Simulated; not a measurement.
# C3H4FN: single points with varied inputs, part 2 of 2

Gaussian basis; the settings change from run to run. The steps go on from the part before.

## 7. wB97X/def2-mTZVPP

This run has high accuracy.

Contents of in.yaml:

```yaml
crystal:
  periodic: [false, false, false]
  atoms:
    - {symbol: N, position_ang: [-0.672660, 0.538793, 1.700769]}
    - {symbol: C, position_ang: [-0.207596, 0.117849, 0.617306]}
    - {symbol: C, position_ang: [0.997308, -0.360500, -0.059552]}
    - {symbol: C, position_ang: [-0.303609, -0.125791, -0.822906]}
    - {symbol: F, position_ang: [-0.380904, 0.926460, -1.682493]}
    - {symbol: H, position_ang: [-1.634715, 0.860229, 1.574972]}
    - {symbol: H, position_ang: [1.343137, -1.384117, 0.045914]}
    - {symbol: H, position_ang: [1.783640, 0.377188, -0.195860]}
    - {symbol: H, position_ang: [-0.836202, -0.996313, -1.195350]}
basis:
  gaussian: {orbitals: def2-mTZVPP}
hamiltonian: {xc: {name: wB97X}}
accuracy: high
```

The run is started by

```console
dft run in.yaml --threads 2 --pin off --events-out ev --progress --plain --max-ram 4352MiB
```

The program printed:

```text
Functional definition: wB97X
  name "wB97X"
  cite "Chai & Head-Gordon, J. Chem. Phys. 128, 084106 (2008) doi:10.1063/1.2834918"
  cite "Becke, J. Chem. Phys. 107, 8554 (1997) doi:10.1063/1.475007"
  parameter omega = 0.3/bohr
  parameter cx = 0.157706
  parameter cx1 = 0.726479
  parameter cx2 = 1.04760
  parameter cx3 = -5.70635
  parameter cx4 = 13.2794
  parameter css1 = -4.33879
  parameter css2 = 18.2308
  parameter css3 = -31.7430
  parameter css4 = 17.2901
  parameter cos1 = 2.37031
  parameter cos2 = -11.3995
  parameter cos3 = 6.58405
  parameter cos4 = -3.78132
  # The coefficients of nought are those of the uniform gas.
  exchange = spin_sum(e_x_unif_sr(omega)*poly(b97_u_x, 1 - cx, cx1, cx2, cx3, cx4)) + cx*exact_x_sr(omega)
      + exact_x_lr(omega)
  correlation = spin_sum(e_c_pw_same_spin*poly(b97_u_same, 1, css1, css2, css3, css4))
      + integral(e_c_pw_opposite_spin*poly(b97_u_opposite, 1, cos1, cos2, cos3, cos4))
2637 factors; integrals over basis functions are off by at most 4.4e-9 eV
384 factors; integrals over basis functions are off by at most 1.8e-9 eV
mean field evaluation 1: about -7377.6351 eV, gradient 4.4e1 eV
mean field evaluation 2: about -7378.9178 eV, gradient 3.8e1 eV
mean field evaluation 4: about -7381.3760 eV, gradient 2.2e0 eV
mean field evaluation 8: about -7381.5477 eV, gradient 1.4e-1 eV
mean field evaluation 16: about -7381.5478 eV, gradient 3.2e-4 eV
mean field -7381.54775240 eV, -271.2668765078 hartree, gradient 6.8e-8 eV, S^2 0.000000; 0 other end points of the search recorded, 0 dependent functions left out
reference -7381.54774987 eV, -271.2668764149 hartree; 19, 19 occupied and 106, 106 virtual orbitals, 2637 factors
Total energy: -7381.54774987 eV, -271.2668764149 hartree
```

Wall time 19 s (2 threads of Arm Neoverse V1, shared host); peak memory 0.74 GiB.

## 8. PBE-QIDH/aug-cc-pVTZ

This run has coordinates scaled by 1.12, a point charge of 1.00 e beside it.

Contents of in.yaml:

```yaml
crystal:
  periodic: [false, false, false]
  atoms:
    - {symbol: N, position_ang: [-0.753379, 0.603448, 1.904862]}
    - {symbol: C, position_ang: [-0.232508, 0.131991, 0.691383]}
    - {symbol: C, position_ang: [1.116985, -0.403760, -0.066699]}
    - {symbol: C, position_ang: [-0.340042, -0.140885, -0.921655]}
    - {symbol: F, position_ang: [-0.426613, 1.037636, -1.884393]}
    - {symbol: H, position_ang: [-1.830880, 0.963457, 1.763969]}
    - {symbol: H, position_ang: [1.504313, -1.550211, 0.051423]}
    - {symbol: H, position_ang: [1.997677, 0.422450, -0.219363]}
    - {symbol: H, position_ang: [-0.936546, -1.115870, -1.338792]}
basis:
  gaussian: {orbitals: aug-cc-pVTZ, point_charges: [{charge: 1.00, position_ang: [6.952, 0.451, 0.206]}]}
hamiltonian: {xc: {name: PBE-QIDH}}
```

Same command.

The program printed:

```text
Functional definition: PBE-QIDH
  name "PBE-QIDH"
  cite "Brémond, Sancho-García, Pérez-Jiménez & Adamo, J. Chem. Phys. 141, 031101 (2014) doi:10.1063/1.4890314"
  cite "Perdew, Burke & Ernzerhof, Phys. Rev. Lett. 77, 3865 (1996) doi:10.1103/PhysRevLett.77.3865"
  parameter a = 3^(-1/3)
  parameter c = 1/3
  exchange = (1 - a)*pbe_x + a*exact_x
  correlation = (1 - c)*pbe_c + c*(mp2_os + mp2_ss)
1901 factors; integrals over basis functions are off by at most 9.9e-4 eV
mean field evaluation 1: about -7357.2922 eV, gradient 3.8e1 eV
mean field evaluation 2: about -7357.3918 eV, gradient 3.8e1 eV
mean field evaluation 4: about -7360.7017 eV, gradient 7.2e0 eV
mean field evaluation 8: about -7360.8493 eV, gradient 7.4e-1 eV
mean field evaluation 16: about -7360.8516 eV, gradient 9.3e-4 eV
mean field -7360.85159955 eV, -270.5063069189 hartree, gradient 4.7e-6 eV, S^2 0.000000; 0 other end points of the search recorded, 0 dependent functions left out; unrestricted orbitals would lower it
5 core orbitals not correlated: weight in the atoms' cores, before any rotation towards them, 1.000 or more for the frozen orbitals, at most 0.000 for the correlated occupied ones
reference -7360.85161866 eV, -270.5063076212 hartree; 14, 14 occupied and 303, 303 virtual orbitals, 1901 factors
second order -30.58470094 eV of doubles, -0.00000000 eV of singles
Total energy: -7371.04651897 eV, -270.8809632973 hartree
```

Wall time 18 s (2 threads of Arm Neoverse V1, shared host); peak memory 1.3 GiB.

## 9. B97/def2-TZVPD

Set apart from the defaults: atoms shaken by 0.03 Å, relativity set to none, high accuracy.

Contents of in.yaml:

```yaml
crystal:
  periodic: [false, false, false]
  atoms:
    - {symbol: N, position_ang: [-0.672068, 0.526131, 1.667124]}
    - {symbol: C, position_ang: [-0.183613, 0.070745, 0.571690]}
    - {symbol: C, position_ang: [1.029508, -0.274204, -0.051071]}
    - {symbol: C, position_ang: [-0.286545, -0.167930, -0.823983]}
    - {symbol: F, position_ang: [-0.409247, 0.906635, -1.682030]}
    - {symbol: H, position_ang: [-1.659074, 0.811981, 1.572479]}
    - {symbol: H, position_ang: [1.312677, -1.375546, 0.036766]}
    - {symbol: H, position_ang: [1.777401, 0.381590, -0.185865]}
    - {symbol: H, position_ang: [-0.825734, -0.940813, -1.212394]}
basis:
  gaussian: {orbitals: def2-TZVPD}
hamiltonian: {xc: {name: B97}, pseudopotentials: {relativity: none}}
accuracy: high
```

The command is unchanged.

The program printed:

```text
Functional definition: B97
  name "B97"
  cite "Becke, J. Chem. Phys. 107, 8554 (1997) doi:10.1063/1.475007"
  parameter cx = 0.1943
  parameter cx0 = 0.8094
  parameter cx1 = 0.5073
  parameter cx2 = 0.7481
  parameter css0 = 0.1737
  parameter css1 = 2.3487
  parameter css2 = -2.4868
  parameter cos0 = 0.9454
  parameter cos1 = 0.7471
  parameter cos2 = -4.5961
  exchange = spin_sum(e_x_unif_s*poly(b97_u_x, cx0, cx1, cx2)) + cx*exact_x
  correlation = spin_sum(e_c_pw_same_spin*poly(b97_u_same, css0, css1, css2))
      + integral(e_c_pw_opposite_spin*poly(b97_u_opposite, cos0, cos1, cos2))
3638 factors; integrals over basis functions are off by at most 3.7e-9 eV
mean field evaluation 1: about -7373.3638 eV, gradient 5.8e1 eV
mean field evaluation 2: about -7369.7604 eV, gradient 6.8e1 eV
mean field evaluation 4: about -7380.4496 eV, gradient 6.3e0 eV
mean field evaluation 8: about -7380.6885 eV, gradient 7.2e-1 eV
mean field evaluation 16: about -7380.6894 eV, gradient 1.2e-4 eV
mean field -7380.68943350 eV, -271.2353338700 hartree, gradient 2.0e-8 eV, S^2 0.000000; 0 other end points of the search recorded, 0 dependent functions left out
reference -7380.68943647 eV, -271.2353339794 hartree; 19, 19 occupied and 205, 205 virtual orbitals, 3638 factors
Total energy: -7380.68943647 eV, -271.2353339794 hartree
```

It took 38 s on 2 threads of Arm Neoverse V1, shared host; peak memory 1.5 GiB.

## 10. wB97M-V/STO-3G

Set apart from the defaults: a grid of angular degree 11, the search for lower states set to off.

Contents of in.yaml:

```yaml
crystal:
  periodic: [false, false, false]
  atoms:
    - {symbol: N, position_ang: [-0.672660, 0.538793, 1.700769]}
    - {symbol: C, position_ang: [-0.207596, 0.117849, 0.617306]}
    - {symbol: C, position_ang: [0.997308, -0.360500, -0.059552]}
    - {symbol: C, position_ang: [-0.303609, -0.125791, -0.822906]}
    - {symbol: F, position_ang: [-0.380904, 0.926460, -1.682493]}
    - {symbol: H, position_ang: [-1.634715, 0.860229, 1.574972]}
    - {symbol: H, position_ang: [1.343137, -1.384117, 0.045914]}
    - {symbol: H, position_ang: [1.783640, 0.377188, -0.195860]}
    - {symbol: H, position_ang: [-0.836202, -0.996313, -1.195350]}
basis:
  gaussian: {orbitals: STO-3G, final_grid: {core_spheres: 5, valence_spheres: 4, degree: 11}}
hamiltonian: {xc: {name: wB97M-V}}
scf: {lower_state_search: off}
output: {forces: true}
```

Same command.

The program printed:

```text
Functional definition: wB97M-V
  name "wB97M-V"
  cite "Mardirossian & Head-Gordon, J. Chem. Phys. 144, 214110 (2016) doi:10.1063/1.4952647"
  cite "Becke, J. Chem. Phys. 107, 8554 (1997) doi:10.1063/1.475007"
  cite "Vydrov & Van Voorhis, J. Chem. Phys. 133, 244103 (2010) doi:10.1063/1.3521275"
  # Of w^i u^j: cxij and so on, Table III.
  parameter omega = 0.3/bohr
  parameter cx = 0.15
  parameter cx01 = 1.007
  parameter cx10 = 0.259
  parameter css00 = 0.443
  parameter css04 = -1.437
  parameter css10 = -4.535
  parameter css20 = -3.390
  parameter css43 = 4.278
  parameter cos00 = 1.000
  parameter cos10 = 1.358
  parameter cos20 = 2.924
  parameter cos21 = -8.812
  parameter cos60 = -1.390
  parameter cos61 = 9.142
  parameter b = 6.0
  parameter c = 0.01
  gx(w, u) = 1 - cx + cx01*u + cx10*w
  gss(w, u) = css00 + css04*u^4 + css10*w + css20*w^2 + css43*w^4*u^3
  gos(w, u) = cos00 + cos10*w + (cos20 + cos21*u)*w^2 + (cos60 + cos61*u)*w^6
  exchange = spin_sum(e_x_unif_sr(omega)*gx(b97_w, b97_u_x)) + cx*exact_x_sr(omega) + exact_x_lr(omega)
  correlation = spin_sum(e_c_pw_mod_same_spin*gss(b97_w, b97_u_same))
      + integral(e_c_pw_mod_opposite_spin*gos(b97_w_opposite, b97_u_opposite)) + vv10(b, c)
these checks for a lower state are left out or cut short: stability, starts, cluster_reference, orbital_swaps, neighbouring_geometries, increment
406 factors; integrals over basis functions are off by at most 4.4e-5 eV
139 factors; integrals over basis functions are off by at most 1.2e-6 eV
mean field evaluation 1: about -7279.2537 eV, gradient 3.0e1 eV
mean field evaluation 2: about -7279.5957 eV, gradient 3.2e1 eV
mean field evaluation 4: about -7282.1369 eV, gradient 1.3e0 eV
mean field evaluation 8: about -7282.0375 eV, gradient 1.2e-2 eV
mean field evaluation 16: about -7282.0375 eV, gradient 3.3e-6 eV
mean field -7282.03746550 eV, -267.6099409147 hartree, gradient 3.3e-6 eV, S^2 0.000000; 0 other end points of the search recorded, 0 dependent functions left out
the calculation of the forces begins
reference -7282.03750803 eV, -267.6099424776 hartree; 19, 19 occupied and 10, 10 virtual orbitals, 406 factors
Total energy: -7282.03750803 eV, -267.6099424776 hartree
Atom 0 at    -0.672660     0.538793     1.700769 Å, force     1.371724     0.396954     3.392804 eV/Å
Atom 1 at    -0.207596     0.117849     0.617306 Å, force    -0.175122    -0.639369    -0.514879 eV/Å
Atom 2 at     0.997308    -0.360500    -0.059552 Å, force     1.553914    -0.637164     0.046377 eV/Å
Atom 3 at    -0.303609    -0.125791    -0.822906 Å, force    -0.461340    -0.004850    -1.518973 eV/Å
Atom 4 at    -0.380904     0.926460    -1.682493 Å, force    -0.101527     1.234264    -1.044959 eV/Å
Atom 5 at    -1.634715     0.860229     1.574972 Å, force    -2.279369     0.652023    -0.427952 eV/Å
Atom 6 at     1.343137    -1.384117     0.045914 Å, force     0.191941    -0.305508     0.208285 eV/Å
Atom 7 at     1.783640     0.377188    -0.195860 Å, force     0.320636     0.216931    -0.108855 eV/Å
Atom 8 at    -0.836202    -0.996313    -1.195350 Å, force    -0.420856    -0.913280    -0.031847 eV/Å
Dipole moment:    -0.132668    -0.141123    -0.237865 e Å
Checks for a lower state left out: stability, starts, cluster_reference, orbital_swaps, neighbouring_geometries, increment
```

Wall time 1.6 s (2 threads of Arm Neoverse V1, shared host).

Largest force 3.681 eV/Å, dipole 1.47 D.

## 11. The runs in one table

```tsv
level	charge	multiplicity	geometry	functions	energy (eV)	time
PBEsol/def2-SVP	1	2	shaken	90	-7328.611	2.4 s
B97/STO-3G	1	2	relaxed	29	-7273.106	13 s
RPBE/def2-TZVP	-1	2	relaxed	179	-7382.664	6.5 s
wB97/cc-pVDZ	1	2	relaxed	90	-7370.138	4.7 s
wB97X-V/aug-pcseg-2	0	1	relaxed	322	-7381.314	29 s
wB97X/def2-mTZVPP	0	1	relaxed	125	-7381.548	19 s
PBE-QIDH/aug-cc-pVTZ	0	1	scaled, point charge	322	-7371.047	18 s
B97/def2-TZVPD	0	1	shaken	224	-7380.689	38 s
wB97M-V/STO-3G	0	1	relaxed	29	-7282.038	1.6 s
```

## 12. Results

The summary covers parts 1 to 2.

| quantity | value |
| --- | --- |
| runs | 9 |
| quickest | wB97M-V/STO-3G, 1.6 s |
| slowest | B97/def2-TZVPD, 38 s |
| spread of total energies, same state and geometry | 99.5 eV |
| dipole, same state and geometry | 1.47 to 1.83 D |

Run time spans a factor of 24, from wB97M-V/STO-3G to B97/def2-TZVPD. The jobs differ in tasks and options as well as level. Total energies at one charge and spin differ by 100 eV between levels, so only differences within one level mean anything. At the PBE0-D4/def2-TZVP geometry and in the same state, runs without warnings or point charges leave forces up to 3.68 eV/Å (wB97M-V/STO-3G).
